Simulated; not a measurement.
System: corundum Cr2O3. Method: BLYP (PAW).

Settings: plane-wave cutoff 520 eV, 8×8×8 k mesh, Fermi–Dirac smearing 0.01 eV, spin-polarised with opposed moments, scalar-relativistic PAW data made under PBE.

Cell (relaxed at this level):

```
CELL_PARAMETERS angstrom
      4.85680    -2.50078     0.02090
      4.85680     2.50078     0.02090
      3.55138     0.00000     4.15097
ATOMIC_POSITIONS crystal
  Cr 0.84619 0.84619 0.84619
  Cr 0.34619 0.34619 0.34619
  Cr 0.15381 0.15381 0.15381
  Cr 0.65381 0.65381 0.65381
  O  0.44004 0.05996 0.75000
  O  0.05996 0.75000 0.44004
  O  0.55996 0.94004 0.25000
  O  0.25000 0.55996 0.94004
  O  0.94004 0.25000 0.55996
  O  0.75000 0.44004 0.05996
```
Starting moments (μB, in the order of the record's atoms Cr Cr Cr Cr O O O O O O): -3.0 -3.0 3.0 3.0 0.0 0.0 0.0 0.0 0.0 0.0.

Predict the direct gap at Γ, bulk modulus, band gap, smallest direct gap on the k points sampled and pressure derivative B′ of the bulk modulus.


* **direct gap at Γ**: 1.88 eV
* **bulk modulus**: 196 GPa
* **band gap**: 1.62 eV (indirect)
* **smallest direct gap on the k points sampled**: 1.65 eV
* **pressure derivative B′ of the bulk modulus**: 4.2

Measured, for comparison: band gap 3.3 ± 0.1 eV (temperature not stated, not corrected to a static lattice, middle of the range; as tabulated in Medasani et al. (2019), arXiv:1904.04625); bulk modulus 234 GPa (temperature not stated, not corrected to a static lattice, our sources range from 206 to 245; as tabulated in Toher et al. (2017), arXiv:1611.05714). Computed (rounded) less measured: band gap -1.68 eV, bulk modulus not scored (sources differ).

Note: without U or exact exchange, gaps and moments of open d shells tend to come out too small; the bulk modulus comes from volumes at which shape and atoms were relaxed.

Computed values are for the static lattice.
